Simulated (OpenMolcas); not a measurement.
# P2 (diphosphorus): MN15/6-31G(d) (spherical functions)

Aim: the vertical ionisation energy of P2 (diphosphorus) at MN15/6-31G* (spherical functions), from 2 runs. 

The results are computed with OpenMolcas 26.06.

**The experiment to reproduce.**

From NIST CCCBDB, for the gas: vertical ionisation energy 10.62 eV.

How close the calculation comes is told below.

### 1 The molecule

P2 has 2 atoms, charge 0, and is taken as a singlet. SMILES: `P#P`. The bond length is the measured one.

Bond lengths: P1–P2 1.893 Å.

### 2 The energy at MN15/6-31G(d) (spherical functions)

Input file job.input:

```
* P2 Kohn-Sham DFT
>>> EXPORT MOLCAS_PRINT=2

&gateway
  baslib=$CurrDir
  coord
  2
  bohr
  P      0.00000000     0.00000000     0.00000000
  P      0.00000000     0.00000000     3.57800744
  basis=6-31Gs
  group=NoSym

&seward

&scf
  ksdft=2
  1.0 HYB_MGGA_X_MN15
  1.0 MGGA_C_MN15
  prorbitals=0
```

The basis set 6-31G* is read from a file made from the Basis Set Exchange's data (not shown).

Command:

```
$ export MOLCAS_MEM=1860
$ pymolcas job.input > job.log
```

Log:

```text
--- Start Module: gateway ---
[...]
--- Stop Module: gateway /rc=_RC_ALL_IS_WELL_ ---
--- Start Module: seward ---
[...]
      Basis functions           36
--- Stop Module: seward /rc=_RC_ALL_IS_WELL_ ---
--- Start Module: scf ---
[...]
       Convergence after   9 Iterations
[...]
::    Total KS-DFT energy                            -682.3673211990
[...]
      Total spin, S                                     0.0000000000
[...]
      Total electronic charge=   30.000000
      Total            charge=   -0.000000
[...]
      Dipole Moment (debye):
      Origin of the operator (angstrom)=    0.0000    0.0000    0.9467
                   X=  1.6656E-15               Y= -1.9445E-15               Z= -7.6560E-10           Total=  7.6560E-10
      Quadrupole Moment (debye*angstrom):
[...]
--- Stop Module: scf /rc=_RC_ALL_IS_WELL_ ---
[...]
```

It took 2.1 s on 1 thread of Arm Neoverse V2, shared host; peak memory 0.37 GiB.

### 3 The doublet cation

Input file job.inp:

```
* P2 Kohn-Sham DFT
&gateway
baslib=$CurrDir
coord
2
bohr
P      0.00000000     0.00000000     0.00000000
P      0.00000000     0.00000000     3.57800744
basis=6-31Gs
group=NoSym
&seward
&scf
uhf
charge=1
spin=2
ksdft=2
1.0 HYB_MGGA_X_MN15
1.0 MGGA_C_MN15
prorbitals=0
```

The basis set 6-31G* is read from a file made from the Basis Set Exchange's data (not shown).

Command:

```
$ export MOLCAS_MEM=1860
$ pymolcas job.inp > job.log
```

Log:

```text
--- Start Module: gateway ---
[...]
--- Stop Module: gateway /rc=_RC_ALL_IS_WELL_ ---
--- Start Module: seward ---
[...]
      Basis functions           36
--- Stop Module: seward /rc=_RC_ALL_IS_WELL_ ---
--- Start Module: scf ---
[...]
       Convergence after  19 Iterations
[...]
::    Total KS-DFT energy                            -681.9803259443
[...]
      Total spin, S                                     0.5009780233
[...]
      Total electronic charge=   29.000000
      Total            charge=    1.000000
[...]
      Dipole Moment (debye):
      Origin of the operator (angstrom)=    0.0000    0.0000    0.9467
                   X=  2.8572E-15               Y=  2.4984E-16               Z= -1.1864E-08           Total=  1.1864E-08
      Center of Charge (angstrom)
[...]
--- Stop Module: scf /rc=_RC_ALL_IS_WELL_ ---
[...]
```

It took 3.9 s on 1 thread of Arm Neoverse V2, shared host; peak memory 0.37 GiB.

### 4 Results

Level: MN15/6-31G* (spherical functions).

| quantity | value |
| --- | --- |
| singlet P2: total energy | -682.36732 Eh |
| singlet P2: dipole moment | 0.00 D |
| singlet P2: HOMO energy | -8.61 eV |
| singlet P2: LUMO energy | -1.94 eV |
| singlet P2: HOMO–LUMO gap | 6.67 eV |
| doublet cation: total energy | -681.98033 Eh |
| doublet cation: HOMO energy (highest over α and β) | -15.81 eV |
| doublet cation: LUMO energy (lowest over α and β) | -12.28 eV |
| doublet cation: ⟨S²⟩ | 0.752 |
| vertical ionisation energy (to the doublet cation) | 10.531 eV |

What this shows: This program's gradients are faulty for this kind of reference, so any forces in the log (doublet cation) can't be trusted; the energy can. Removing an electron at fixed nuclei costs 10.53 eV (243 kcal/mol). The negative HOMO energy of the first species, 8.61 eV, lies 1.92 eV below that difference. The measured vertical value is 10.62 eV (NIST CCCBDB): this level is 0.09 eV (0.8 %) too low.
